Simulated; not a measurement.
Redistribution: C3H6 + C4H9NO → C3H7N + C4H8O

Species: C3H6 (cyclopropane) `C1CC1`, singlet; C4H9NO (isobutyramide) `CC(C)C(N)=O`, singlet; C3H7N (cyclopropylamine) `NC1CC1`, singlet; C4H8O (isobutyraldehyde) `CC(C)C=O`, singlet. The partners trade H for NH2; both sit on C, so the bond types are kept.

Shapes, held fixed at every level: PBE0-D4/def2-TZVP. Flexible molecules stand in one conformer, not always the lowest. Programs: an electronic-structure code. The zero-point and thermal change to 298 K, harmonic and unscaled (PBE0-D4/def2-TZVP), is -2.2 kJ/mol.

**The experiment to reproduce.** Tabulated heats of formation (Active Thermochemical Tables, CRC Handbook of Chemistry and Physics): C3H6 +53.6 (ATcT); C4H9NO -282.6 (CRC); C3H7N +77.0 (CRC); C4H8O -215.7 (CRC) kJ/mol, which give ΔH(298 K) = +90.3 kJ/mol.

```tsv
level	kind	ΔH (kJ/mol)	computed − measured
HF/def2-TZVPP	Hartree–Fock	+92.8	+2.5
r2SCAN0-D4/def2-TZVPP	global hybrid	+102.6	+12.4
wB97M-V/def2-TZVPP	range-separated hybrid	+94.6	+4.3
wB97X-V/def2-TZVPP	range-separated hybrid	+95.3	+5.0
CCSD(T)/def2-SVP	coupled cluster or CI	+88.7	-1.5
CCSD/def2-SVP	coupled cluster or CI	+87.7	-2.5
CCSD(T)/def2-TZVPP	coupled cluster or CI	+89.7	-0.6
CCSD(T)/CBS estimate	coupled cluster or CI	+90.0	-0.3
```

Nearest: CCSD(T)/CBS estimate (-0.3); farthest: r2SCAN0-D4/def2-TZVPP (+12.4). 7 of 8 levels lie within 10 kJ/mol. The CBS estimate extrapolates MP2 from def2-TZVPP and def2-QZVPP and adds CCSD(T) − MP2 in the triple-zeta set, cores frozen.

Run times: 24 of the runs behind this (inputs of 9 to 15 atoms) needed 1.5 s to 2.2 min of wall time each (median 5.5 s), on 2 to 4 threads of various AMD EPYC, Arm Neoverse and Intel Xeon processors (where recorded), plus one NVIDIA H100 GPU for 6 of the runs. Some hosts and some GPUs were shared, so the times are rough. The program was a development build.
